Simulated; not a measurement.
## Antifluorite Mg₂Si

Calculation: r²SCAN+rVV10 (PAW).

Run with plane-wave cutoff 560 eV, 10×10×10 k mesh, Fermi–Dirac smearing 0.01 eV, scalar-relativistic PAW data made under PBE.

Cell (relaxed at this level):

```
CELL_PARAMETERS angstrom
      0.00000     3.16389     3.16389
      3.16389     0.00000     3.16389
      3.16389     3.16389     0.00000
ATOMIC_POSITIONS crystal
  Mg 0.25000 0.25000 0.25000
  Mg 0.75000 0.75000 0.75000
  Si 0.00000 0.00000 0.00000
```

```yaml
bulk modulus B0: 58.8 GPa
band_gap: 0.41 eV (indirect)
smallest_direct_gap_on_the_k_points_sampled: 2.46 eV
direct gap at Γ: 2.51 eV
pressure derivative B′ of the bulk modulus: 4.0
```

Measured, for comparison: band gap 0.77 eV (temperature not stated, not corrected to a static lattice, indirect, Γ–X; as tabulated in Ryu et al. (2019), arXiv:1905.06140); bulk modulus 55 GPa (temperature not stated, not corrected to a static lattice, our sources range from 47.0 to 55.0; as tabulated in Råsander and Moram (2015), arXiv:1505.02379). Computed (rounded) less measured: band gap -0.36 eV, bulk modulus not scored (sources differ). A static lattice is as a rule a little smaller and stiffer than an uncorrected measurement, which narrows the difference in the bulk modulus and would widen misses of the other sign.

Computed values are for the static lattice.

Computing time: very roughly 110 core-seconds.
